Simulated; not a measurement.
# AlH4+ (singlet): one geometry, many settings at distance H2–H3 = 0.607 Å

What do other methods and options give for AlH4+ (singlet) at this geometry, and how long do they take?

Program: an electronic-structure code, Gaussian basis. Level of theory: the settings change from run to run. These are calculated values, not measurements.

52 further runs of the same task are left out: 33 for a known fault of the program, 1 for a mislabelled method, 13 that didn't finish, 5 set aside as unsound or not needed.

## Step 1: What is computed

The geometry derives from a PBE0/def2-TZVP stationary point (not a proven minimum). One bond is set to the value named and the two fragments are kept rigid.

5 atoms, charge 1, spin multiplicity 1.

Atoms are counted from 1 here; the program's logs count them from 0.

Bond lengths: Al1–H4 1.552 Å, Al1–H5 1.552 Å, H2–H3 0.607 Å. Angles: H4–Al1–H5 164.0°.

## Step 2: BCCD(T) on RHF/STO-3G

in.yaml

```yaml
crystal:
  periodic: [false, false, false]
  atoms:
    - {symbol: Al, position_ang: [0.000000, 0.005284, -0.118619]}
    - {symbol: H, position_ang: [0.000000, -0.379509, 1.922431]}
    - {symbol: H, position_ang: [0.000000, 0.227491, 1.922431]}
    - {symbol: H, position_ang: [-0.000002, 1.542219, -0.334770]}
    - {symbol: H, position_ang: [0.000002, -1.531651, -0.334771]}
basis:
  gaussian: {orbitals: STO-3G, point_charges: [{charge: 0.50, position_ang: [3.027, -0.863, -0.213]}]}
total_charge: 1
magnetization: {spin_polarized: false}
correlation: {method: bccd_t, electrons: outside_noble_gas}
```

Run with:

```
$ dft run in.yaml --threads 1 --pin off --events-out ev --progress --plain --max-ram 2393MiB
```

The program printed:

```text
Functional definition: HF
  name "HF"
  cite "Fock, Z. Phys. 61, 126 (1930) doi:10.1007/BF01340294"
  parent pbe
  exchange = exact_x
  correlation = 0
140 factors; integrals over basis functions are off by at most 8.4e-5 eV
mean field evaluation 1: about -6556.9887 eV, gradient 1.0e1 eV
mean field evaluation 2: about -6556.9845 eV, gradient 1.0e1 eV
mean field evaluation 4: about -6557.4168 eV, gradient 3.7e-1 eV
mean field evaluation 8: about -6557.4172 eV, gradient 1.1e-6 eV
mean field evaluation 16: about -6557.4172 eV, gradient 5.6e-4 eV
mean field -6557.41717383 eV, -240.9806363611 hartree, gradient 5.4e-6 eV, S^2 0.000000; 1 other end points of the search recorded, 0 dependent functions left out
5 core orbitals not correlated: weight in the atoms' cores, before any rotation towards them, 0.999 or more for the frozen orbitals, at most 0.001 for the correlated occupied ones
reference -6557.41717383 eV, -240.9806363611 hartree; 3, 3 occupied and 5, 5 virtual orbitals, 140 factors
second order -1.06392318 eV of doubles, -0.00000000 eV of singles
cycle   1  -1.41333844 eV  change   -3.5e-1 eV  update   5.1e-2
cycle   2  -1.61520834 eV  change   -2.0e-1 eV  update   2.1e-2
cycle   3  -1.61594382 eV  change   -7.4e-4 eV  update   4.0e-3
cycle   4  -1.61732757 eV  change   -1.4e-3 eV  update   1.3e-3
cycle   5  -1.61736901 eV  change   -4.1e-5 eV  update   2.8e-4
cycle   6  -1.61731202 eV  change    5.7e-5 eV  update   3.7e-5
cycle   7  -1.61733544 eV  change   -2.3e-5 eV  update   9.9e-6
cycle   8  -1.61734221 eV  change   -6.8e-6 eV  update   2.5e-6
perturbative correction -0.01069645 eV, -0.0003930873 hartree
Total energy: -6559.04521249 eV, -241.0404656785 hartree
```

Run time: 0.09 s. Hardware: 1 thread of Arm Neoverse V1, shared host.

From the report: correlation -1.6280 eV; largest double amplitude 0.06.

## Step 3: BCCD on UHF/6-31G

Changes to in.yaml since step 2:

```diff
@@ -9,5 +9,6 @@
 basis:
-  gaussian: {orbitals: STO-3G, point_charges: [{charge: 0.50, position_ang: [3.027, -0.863, -0.213]}]}
+  gaussian: {orbitals: 6-31G}
 total_charge: 1
-magnetization: {spin_polarized: false}
-correlation: {method: bccd_t, electrons: outside_noble_gas}
+magnetization: {spin_polarized: true, initial_magnetization: 0}
+correlation: {method: bccd, electrons: all, diis_vectors: 4}
+scf: {omitted_lower_state_checks: [cluster_reference]}
```

Launched as before.

The program printed, shortened:

```text
Functional definition: HF
  name "HF"
  cite "Fock, Z. Phys. 61, 126 (1930) doi:10.1007/BF01340294"
  parent pbe
[...]
266 factors; integrals over basis functions are off by at most 1.2e-3 eV
[...]
mean field -6635.62589632 eV, -243.8547539011 hartree, gradient 3.0e-6 eV, S^2 0.000000; 0 other end points of the search recorded, 0 dependent functions left out
reference -6635.62589632 eV, -243.8547539011 hartree; 8, 8 occupied and 13, 13 virtual orbitals, 266 factors
second order -1.35186290 eV of doubles, -0.00000000 eV of singles
cycle   1  -1.69686237 eV  change   -3.4e-1 eV  update   4.8e-2
[...]
cycle   8  -1.87329053 eV  change   -6.6e-8 eV  update   5.3e-6
Total energy: -6637.49918686 eV, -243.9235960584 hartree
Checks for a lower state left out: cluster_reference
```

Wall time 0.42 s (1 thread of Arm Neoverse V1, shared host).

From the report: ⟨S²⟩ of the determinant 0.000 (pure singlet: 0.00); correlation -1.8733 eV; largest double amplitude 0.09.

## Step 4: CCSD/6-31G

Changes to in.yaml since step 3:

```diff
@@ -11,4 +11,6 @@
 total_charge: 1
-magnetization: {spin_polarized: true, initial_magnetization: 0}
-correlation: {method: bccd, electrons: all, diis_vectors: 4}
+magnetization: {spin_polarized: false}
+hamiltonian: {xc: {name: PBE0}, pseudopotentials: {relativity: scalar}}
+correlation: {method: ccsd, electrons: valence}
 scf: {omitted_lower_state_checks: [cluster_reference]}
+output: {forces: true}
```

The command is unchanged.

The program printed, shortened:

```text
Functional definition: PBE0
  name "PBE0"
  cite "Adamo & Barone, J. Chem. Phys. 110, 6158 (1999) doi:10.1063/1.478522"
  cite "Perdew, Burke & Ernzerhof, Phys. Rev. Lett. 77, 3865 (1996) doi:10.1103/PhysRevLett.77.3865"
  parent pbe
[...]
266 factors; integrals over basis functions are off by at most 1.2e-3 eV
[...]
mean field -6658.44150930 eV, -244.6932122129 hartree, gradient 2.3e-6 eV, S^2 0.000000; 0 other end points of the search recorded, 0 dependent functions left out
5 core orbitals not correlated: weight in the atoms' cores, before any rotation towards them, 1.000 or more for the frozen orbitals, at most 0.000 for the correlated occupied ones
reference -6646.28207140 eV, -244.2463611123 hartree; 3, 3 occupied and 13, 13 virtual orbitals, 266 factors
second order -1.31001123 eV of doubles, -0.07698930 eV of singles
cycle   1  -1.72355595 eV  change   -3.4e-1 eV  update   4.5e-2
[...]
cycle   8  -1.88619681 eV  change   -2.7e-6 eV  update   4.7e-6
[...]
Total energy: -6648.16826821 eV, -244.3156775666 hartree
Relativity: scalar
Atom 0 at     0.000000     0.005284    -0.118619 Å, force     0.000000    -0.039396    -0.675490 eV/Å
Atom 1 at     0.000000    -0.379509     1.922431 Å, force     0.000010    -8.321287     0.307220 eV/Å
Atom 2 at     0.000000     0.227491     1.922431 Å, force    -0.000010     8.348472     0.343702 eV/Å
Atom 3 at    -0.000002     1.542219    -0.334770 Å, force    -0.000001     0.445912     0.043090 eV/Å
Atom 4 at     0.000002    -1.531651    -0.334771 Å, force     0.000001    -0.433702    -0.018522 eV/Å
Dipole moment:    -0.000000     0.000899     0.089604 e Å
Checks for a lower state left out: cluster_reference
```

Run time: 0.94 s. Hardware: 1 thread of Arm Neoverse V1, shared host.

From the report: correlation -1.8862 eV; T1 0.016; largest double amplitude 0.09. The orbitals are Kohn-Sham ones, so correlation energy and T1 don't compare with those on Hartree-Fock orbitals.

## Step 5: CASSCF(6,4)/cc-pVDZ

in.yaml

```yaml
crystal:
  periodic: [false, false, false]
  atoms:
    - {symbol: Al, position_ang: [0.000000, 0.005284, -0.118619]}
    - {symbol: H, position_ang: [0.000000, -0.379509, 1.922431]}
    - {symbol: H, position_ang: [0.000000, 0.227491, 1.922431]}
    - {symbol: H, position_ang: [-0.000002, 1.542219, -0.334770]}
    - {symbol: H, position_ang: [0.000002, -1.531651, -0.334771]}
basis:
  gaussian: {orbitals: cc-pVDZ}
total_charge: 1
correlation: {active_space: {window: {electrons: 6, orbitals: 4}}}
scf: {lower_state_search: full}
output: {forces: true}
```

Same command.

The program printed, shortened:

```text
Functional definition: HF
  name "HF"
  cite "Fock, Z. Phys. 61, 126 (1930) doi:10.1007/BF01340294"
  parent pbe
[...]
350 factors; integrals over basis functions are off by at most 1.5e-3 eV
[...]
mean field -6636.72318793 eV, -243.8950786238 hartree, gradient 1.0e-6 eV, S^2 0.000000; 0 other end points of the search recorded, 0 dependent functions left out
reference -6636.72318793 eV, -243.8950786238 hartree; 8, 8 occupied and 30, 30 virtual orbitals, 350 factors
state -6637.14836904 eV, -243.9107037415 hartree
[...]
Total energy: -6637.14836904 eV, -243.9107037415 hartree
Atom 0 at     0.000000     0.005284    -0.118619 Å, force     0.000001    -0.441701    -0.299597 eV/Å
Atom 1 at     0.000000    -0.379509     1.922431 Å, force     0.000012    -9.197756     0.094421 eV/Å
Atom 2 at     0.000000     0.227491     1.922431 Å, force    -0.000012     9.244653     0.204701 eV/Å
Atom 3 at    -0.000002     1.542219    -0.334770 Å, force    -0.000000     0.291211     0.000636 eV/Å
Atom 4 at     0.000002    -1.531651    -0.334771 Å, force    -0.000000     0.103594    -0.000162 eV/Å
Dipole moment:    -0.000000     0.029681     0.175539 e Å
```

Wall time 0.76 s (1 thread of Arm Neoverse V1, shared host).

From the report: 16 determinants; active occupations 2.00, 2.00, 1.97, 0.03.

## Step 6: CCSD(T)/cc-pVDZ

Changes to in.yaml since step 5:

```diff
@@ -11,4 +11,5 @@
 total_charge: 1
-correlation: {active_space: {window: {electrons: 6, orbitals: 4}}}
-scf: {lower_state_search: full}
+magnetization: {spin_polarized: false}
+hamiltonian: {xc: {name: r2SCAN}}
+correlation: {method: ccsd_t, electrons: outside_noble_gas}
 output: {forces: true}
```

Same command.

The program printed, shortened:

```text
Functional definition: r2SCAN
  name "r2SCAN"
  cite "Furness, Kaplan, Ning, Perdew & Sun, J. Phys. Chem. Lett. 11, 8208 (2020) doi:10.1021/acs.jpclett.0c02405"
  cite "Furness, Kaplan, Ning, Perdew & Sun, J. Phys. Chem. Lett. 11, 9248 (2020) doi:10.1021/acs.jpclett.0c03077"
  parent r2scan
[...]
350 factors; integrals over basis functions are off by at most 1.5e-3 eV
[...]
mean field -6650.89895784 eV, -244.4160285595 hartree, gradient 4.2e-6 eV, S^2 0.000000; 0 other end points of the search recorded, 0 dependent functions left out
5 core orbitals not correlated: weight in the atoms' cores, before any rotation towards them, 1.000 or more for the frozen orbitals, at most 0.000 for the correlated occupied ones
reference -6636.58522185 eV, -243.8900084639 hartree; 3, 3 occupied and 30, 30 virtual orbitals, 350 factors
second order -2.17462740 eV of doubles, -0.07939750 eV of singles
cycle   1  -2.71342415 eV  change   -4.6e-1 eV  update   4.7e-2
[...]
cycle   8  -2.88595129 eV  change   -4.1e-6 eV  update   6.1e-6
perturbative correction -0.02359317 eV, -0.0008670328 hartree
[...]
Total energy: -6639.49476631 eV, -243.9969322506 hartree
Atom 0 at     0.000000     0.005284    -0.118619 Å, force     0.000000    -0.072446    -0.226211 eV/Å
Atom 1 at     0.000000    -0.379509     1.922431 Å, force     0.000012    -9.715021     0.055042 eV/Å
Atom 2 at     0.000000     0.227491     1.922431 Å, force    -0.000012     9.773659     0.154022 eV/Å
Atom 3 at    -0.000002     1.542219    -0.334770 Å, force    -0.000000     0.026364     0.042295 eV/Å
Atom 4 at     0.000002    -1.531651    -0.334771 Å, force     0.000000    -0.012556    -0.025147 eV/Å
Dipole moment:    -0.000000     0.001047     0.175480 e Å
```

Wall time 2.6 s (1 thread of Arm Neoverse V1, shared host).

From the report: correlation -2.9095 eV; T1 0.015; largest double amplitude 0.07. The orbitals are Kohn-Sham ones, so correlation energy and T1 don't compare with those on Hartree-Fock orbitals.

## Step 7: CCSDT on UHF/def2-mTZVP

Changes to in.yaml since step 6:

```diff
@@ -9,7 +9,7 @@
 basis:
-  gaussian: {orbitals: cc-pVDZ}
+  gaussian: {orbitals: def2-mTZVP, fitting: {mean_field: def2-universal-jkfit}}
 total_charge: 1
-magnetization: {spin_polarized: false}
-hamiltonian: {xc: {name: r2SCAN}}
-correlation: {method: ccsd_t, electrons: outside_noble_gas}
+magnetization: {spin_polarized: true, initial_magnetization: 0}
+correlation: {method: ccsdt, electrons: valence}
+scf: {lower_state_search: light}
 output: {forces: true}
```

Launched as before.

The program printed, shortened:

```text
Functional definition: HF
  name "HF"
  cite "Fock, Z. Phys. 61, 126 (1930) doi:10.1007/BF01340294"
  parent pbe
[...]
200 factors; integrals over basis functions are off by at most 7.1e-1 eV
[...]
mean field -6636.66947748 eV, -243.8931048013 hartree, gradient 2.0e-6 eV, S^2 0.000000; 0 other end points of the search recorded, 0 dependent functions left out
5 core orbitals not correlated: weight in the atoms' cores, before any rotation towards them, 1.000 or more for the frozen orbitals, at most 0.000 for the correlated occupied ones
reference -6636.66947748 eV, -243.8931048013 hartree; 3, 3 occupied and 26, 26 virtual orbitals, 200 factors
second order -1.47630095 eV of doubles, -0.00000000 eV of singles
cycle   1  -1.83406155 eV  change   -3.6e-1 eV  update   4.9e-2
[...]
cycle  11  -2.03948162 eV  change    1.9e-7 eV  update   5.4e-7
[...]
Total energy: -6638.70895910 eV, -243.9680543683 hartree
Atom 0 at     0.000000     0.005284    -0.118619 Å, force     0.000000    -0.062176    -0.244269 eV/Å
Atom 1 at     0.000000    -0.379509     1.922431 Å, force     0.000010    -8.291744     0.082238 eV/Å
Atom 2 at     0.000000     0.227491     1.922431 Å, force    -0.000010     8.338672     0.127187 eV/Å
Atom 3 at    -0.000002     1.542219    -0.334770 Å, force    -0.000000     0.135088     0.048611 eV/Å
Atom 4 at     0.000002    -1.531651    -0.334771 Å, force     0.000000    -0.119840    -0.013766 eV/Å
Dipole moment:    -0.000000     0.000867     0.131262 e Å
```

Run time: 6.5 s. Hardware: 1 thread of Arm Neoverse V1, shared host.

From the report: ⟨S²⟩ of the determinant 0.000 (pure singlet: 0.00); correlation -2.0395 eV; T1 0.012; largest double amplitude 0.08.

## Step 8: The runs in one table

Where basis and cores are those of an earlier FCI/cc-pVDZ run (-6639.5320 eV), and the state is the same kind, the miss against it is given.

```
                                        level         correlated  functions  energy (eV)  from FCI (meV)    time
BCCD(T) on RHF/STO-3G (beside a point charge)  outside noble gas         13   -6559.0452                  0.09 s
                            BCCD on UHF/6-31G                all         21   -6637.4992                  0.42 s
CCSD/6-31G (on PBE0 orbitals, relativity set)            valence         21   -6648.1683                  0.94 s
                          CASSCF(6,4)/cc-pVDZ                            38   -6637.1484          2383.6  0.76 s
         CCSD(T)/cc-pVDZ (on r2SCAN orbitals)  outside noble gas         38   -6639.4948            37.2   2.6 s
                      CCSDT on UHF/def2-mTZVP            valence         34   -6638.7090                   6.5 s
```

## Step 9: Summary of results

| quantity | value |
| --- | --- |
| runs | 6 |
| quickest | BCCD(T) on RHF/STO-3G (beside a point charge), 0.09 s |
| slowest | CCSDT on UHF/def2-mTZVP, 6.5 s |

What this shows: Total energies in different bases, with other cores or another treatment of relativity can't be set against each other. CCSDT on UHF/def2-mTZVP took 72 times as long as BCCD(T) on RHF/STO-3G (beside a point charge); the jobs differ in more than the method. Hartree-Fock, CASSCF and CASCI lack dynamic correlation by design. Cores frozen from Kohn-Sham orbitals shift the total energy.
